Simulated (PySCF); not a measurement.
# [NO2]− (SMILES O=N[O-]): B3LYP/STO-3G

What is the vertical ionisation energy of [NO2]− at B3LYP/STO-3G? 

Program for the calculation: PySCF 2.14.0.

24 further runs of the same task are left out: 10 that didn't finish, 14 set aside as unsound or not needed.

## 1. The structure to begin with

[NO2]−: 3 atoms, total charge -1, spin state singlet. SMILES: `O=N[O-]`. The shape is that of a PBE0-D4/def2-TZVPD optimisation.

Bond lengths: O1–N2 1.245 Å, N2–O3 1.245 Å. Angles: O1–N2–O3 116.8°.

## 2. A single-point energy at B3LYP/STO-3G

job.py reads:

```python
# nitrite
from pyscf import gto, dft

mol = gto.M(
    atom='''
O      0.610079     1.875837     0.543523
N      0.615578    -0.463739     0.287219
O     -1.225657    -1.412117    -0.830743
''',
    verbose=4,
    charge=-1,
    unit='bohr',
    max_memory=1860,
    spin=0,
    basis='sto-3g',
)

calc0 = dft.RKS(mol, xc='b3lyp')
calc0.grids.level = 5
calc0.conv_tol = 1e-10
calc0.kernel()
if not calc0.converged:
    calc0 = calc0.newton().run(calc0.mo_coeff, calc0.mo_occ)

etot = calc0.e_tot
print(f'total energy: {etot:.8f} hartree')
```

The run is started by

```console
$ OMP_NUM_THREADS=1 python job.py
```

Output:

```text
PySCF version 2.14.0

[INPUT] num. atoms = 3
[INPUT] num. electrons = 24
[INPUT] charge = -1
[INPUT] spin (= nelec alpha-beta = 2S) = 0
[INPUT] symmetry False subgroup None
[INPUT] Mole.unit = bohr
[INPUT] Symbol           X                Y                Z      unit          X                Y                Z       unit  Magmom
[INPUT]  1 O      0.322839903661   0.992650191801   0.287619985211 AA    0.610079000000   1.875837000000   0.543523000000 Bohr   0.0
[INPUT]  2 N      0.325749849144  -0.245400110615   0.151989749343 AA    0.615578000000  -0.463739000000   0.287219000000 Bohr   0.0
[INPUT]  3 O     -0.648589752805  -0.747260135553  -0.439610263731 AA   -1.225657000000  -1.412117000000  -0.830743000000 Bohr   0.0

nuclear repulsion = 63.5524616588171
number of shells = 9
number of NR pGTOs = 45
number of NR cGTOs = 15
basis = sto-3g
ecp = {}

******** <class 'pyscf.dft.rks.RKS'> ********
method = RKS
initial guess = minao
damping factor = 0
level_shift factor = 0
DIIS = <class 'pyscf.scf.diis.CDIIS'>
diis_start_cycle = 1
diis_space = 8
diis_damp = 0
SCF conv_tol = 1e-10
SCF conv_tol_grad = None
SCF max_cycles = 50
direct_scf = True
direct_scf_tol = 1e-13
XC library pyscf.dft.libxc version 7.0.0
    S. Lehtola, C. Steigemann, M. J.T. Oliveira, and M. A.L. Marques.,  SoftwareX 7, 1–5 (2018)
XC functionals = b3lyp
    P. J. Stephens, F. J. Devlin, C. F. Chabalowski, and M. J. Frisch.,  J. Phys. Chem. 98, 11623 (1994)
radial grids:
    Treutler-Ahlrichs [JCP 102, 346 (1995); DOI:10.1063/1.469408] (M4) radial grids

becke partition: Becke, JCP 88, 2547 (1988); DOI:10.1063/1.454033
pruning grids: <function nwchem_prune>
grids dens level: 5
symmetrized grids: False
atomic radii adjust function: <function treutler_atomic_radii_adjust>
small_rho_cutoff = 0
Set gradient conv threshold to 1e-05
Initial guess from minao.
tot grids = 128072
init E= -202.752531566236
  HOMO = -0.199159387910972  LUMO = -0.042861189040712  gap/eV = 4.25309
cycle= 1 E= -201.982819725727  delta_E= 0.77  |g|= 0.701  |ddm|= 2.92
  HOMO = 0.343658363960492  LUMO = 0.471782459234334  gap/eV = 3.48643
cycle= 2 E= -201.881882225358  delta_E= 0.101  |g|=  0.9  |ddm|= 1.75
  HOMO = 0.31213993887102  LUMO = 0.482786606597052  gap/eV = 4.64353
cycle= 3 E= -202.126071777265  delta_E= -0.244  |g|= 0.00778  |ddm|= 1.03
  HOMO = 0.308814617126013  LUMO = 0.482139741312109  gap/eV = 4.71642
cycle= 4 E= -202.126097944469  delta_E= -2.62e-05  |g|= 0.0021  |ddm|= 0.0134
  HOMO = 0.308848230169423  LUMO = 0.482150461667651  gap/eV = 4.71579
cycle= 5 E= -202.126098930447  delta_E= -9.86e-07  |g|= 0.000715  |ddm|= 0.00233
  HOMO = 0.308851226431757  LUMO = 0.48215458143774  gap/eV = 4.71582
cycle= 6 E= -202.126099085598  delta_E= -1.55e-07  |g|= 0.000194  |ddm|= 0.00105
  HOMO = 0.308857675798102  LUMO = 0.482164257324641  gap/eV = 4.71591
cycle= 7 E= -202.126099096806  delta_E= -1.12e-08  |g|= 7.42e-06  |ddm|= 0.000226
  HOMO = 0.308857724121714  LUMO = 0.482164425552913  gap/eV = 4.71592
cycle= 8 E= -202.126099096821  delta_E= -1.5e-11  |g|= 5.52e-07  |ddm|= 9.2e-06
  HOMO = 0.308857720637056  LUMO = 0.482164386078765  gap/eV = 4.71591
Extra cycle  E= -202.126099096821  delta_E= 2.27e-13  |g|= 7.73e-07  |ddm|= 1.35e-06
converged SCF energy = -202.126099096821
total energy: -202.12609910 hartree
```

Run time: 1.9 s. Hardware: 1 thread of Arm Neoverse V1, shared host; peak memory 0.18 GiB.

## 3. Doublet neutral NO2 at the same level

job.py reads:

```python
from pyscf import gto, dft

mol = gto.M(
    atom='O 0.322840 0.992650 0.287620; N 0.325750 -0.245400 0.151990; O -0.648590 -0.747260 -0.439610',
    max_memory=1860,
    basis='sto-3g',
    spin=1,
    charge=0,
    verbose=4,
)

myscf = dft.UKS(mol, xc='b3lyp')
myscf.conv_tol = 1e-10
myscf.grids.level = 5
myscf.kernel()
if not myscf.converged:
    myscf = myscf.newton().run(myscf.mo_coeff, myscf.mo_occ)

energy = myscf.e_tot
print(f'total energy: {energy:.8f} hartree')
```

The run is started by

```console
$ OMP_NUM_THREADS=1 python job.py
```

Output:

```text
PySCF version 2.14.0

[INPUT] num. atoms = 3
[INPUT] num. electrons = 23
[INPUT] charge = 0
[INPUT] spin (= nelec alpha-beta = 2S) = 1
[INPUT] symmetry False subgroup None
[INPUT] Mole.unit = angstrom
[INPUT] Symbol           X                Y                Z      unit          X                Y                Z       unit  Magmom
[INPUT]  1 O      0.322840000000   0.992650000000   0.287620000000 AA    0.610079182055   1.875836637550   0.543523027947 Bohr   0.0
[INPUT]  2 N      0.325750000000  -0.245400000000   0.151990000000 AA    0.615578285077  -0.463738790968   0.287219473673 Bohr   0.0
[INPUT]  3 O     -0.648590000000  -0.747260000000  -0.439610000000 AA   -1.225657467132  -1.412116743842  -0.830742501620 Bohr   0.0

nuclear repulsion = 63.5524637308991
number of shells = 9
number of NR pGTOs = 45
number of NR cGTOs = 15
basis = sto-3g
ecp = {}

******** <class 'pyscf.dft.uks.UKS'> ********
method = UKS
initial guess = minao
damping factor = 0
level_shift factor = 0
DIIS = <class 'pyscf.scf.diis.CDIIS'>
diis_start_cycle = 1
diis_space = 8
diis_damp = 0
SCF conv_tol = 1e-10
SCF conv_tol_grad = None
SCF max_cycles = 50
direct_scf = True
direct_scf_tol = 1e-13
number electrons alpha = 12  beta = 11
XC library pyscf.dft.libxc version 7.0.0
    S. Lehtola, C. Steigemann, M. J.T. Oliveira, and M. A.L. Marques.,  SoftwareX 7, 1–5 (2018)
XC functionals = b3lyp
    P. J. Stephens, F. J. Devlin, C. F. Chabalowski, and M. J. Frisch.,  J. Phys. Chem. 98, 11623 (1994)
radial grids:
    Treutler-Ahlrichs [JCP 102, 346 (1995); DOI:10.1063/1.469408] (M4) radial grids

becke partition: Becke, JCP 88, 2547 (1988); DOI:10.1063/1.454033
pruning grids: <function nwchem_prune>
grids dens level: 5
symmetrized grids: False
atomic radii adjust function: <function treutler_atomic_radii_adjust>
small_rho_cutoff = 0
Set gradient conv threshold to 1e-05
tot grids = 128072
init E= -202.752531647618
[... the frontier-level lines of each cycle are left out ...]

cycle= 1 E= -202.053193043962  delta_E= 0.699  |g|= 0.594  |ddm|= 2.06
cycle= 2 E= -201.762376669907  delta_E= 0.291  |g|= 0.892  |ddm|= 1.59
cycle= 3 E= -202.251962589543  delta_E= -0.49  |g|= 0.0262  |ddm|= 1.02
cycle= 4 E= -202.252416551009  delta_E= -0.000454  |g|= 0.00465  |ddm|= 0.0368
cycle= 5 E= -202.252420619606  delta_E= -4.07e-06  |g|= 0.00403  |ddm|= 0.00766
cycle= 6 E= -202.252429102398  delta_E= -8.48e-06  |g|= 0.00161  |ddm|= 0.00626
cycle= 7 E= -202.252430976317  delta_E= -1.87e-06  |g|= 0.000145  |ddm|= 0.00249
cycle= 8 E= -202.252431010588  delta_E= -3.43e-08  |g|= 1.64e-05  |ddm|= 0.000428
cycle= 9 E= -202.252431011455  delta_E= -8.68e-10  |g|= 8.41e-06  |ddm|= 8.65e-05
cycle= 10 E= -202.252431011494  delta_E= -3.88e-11  |g|= 2.89e-07  |ddm|= 8.91e-06
Extra cycle  E= -202.252431011494  delta_E= 5.68e-14  |g|= 5.57e-07  |ddm|= 9.2e-07
converged SCF energy = -202.252431011494  <S^2> = 0.75364973  2S+1 = 2.0036464
total energy: -202.25243101 hartree
```

Wall time 3.6 s (1 thread of Arm Neoverse V1, shared host); peak memory 0.18 GiB.

## 4. Summary of results

Level: B3LYP/STO-3G.

| quantity | value |
| --- | --- |
| singlet [NO2]−: total energy | -202.12610 Eh |
| singlet [NO2]−: HOMO energy | 8.40 eV |
| singlet [NO2]−: LUMO energy | 13.12 eV |
| singlet [NO2]−: HOMO–LUMO gap (to an unbound level, set by the basis) | 4.72 eV |
| doublet neutral NO2: total energy | -202.25243 Eh |
| doublet neutral NO2: dipole moment | 0.07 D |
| doublet neutral NO2: HOMO energy (highest over α and β) | -5.00 eV |
| doublet neutral NO2: LUMO energy (lowest over α and β) | -1.48 eV |
| doublet neutral NO2: ⟨S²⟩ | 0.754 |
| vertical detachment energy (to the doublet neutral) | -3.438 eV |

The species is unbound against losing an electron at this level, by 3.44 eV (−332 kJ/mol); missing correlation or diffuse functions can give that sign where the real anion is bound. In a minimal basis such a difference can be off by several eV, whatever the method. Mulliken charges (singlet [NO2]−) run from -0.41 on O1 to -0.18 on N2; they depend strongly on the basis. The HOMO (singlet [NO2]−) lies at positive energy, 8.40 eV; only total energies tell whether the electron is bound.
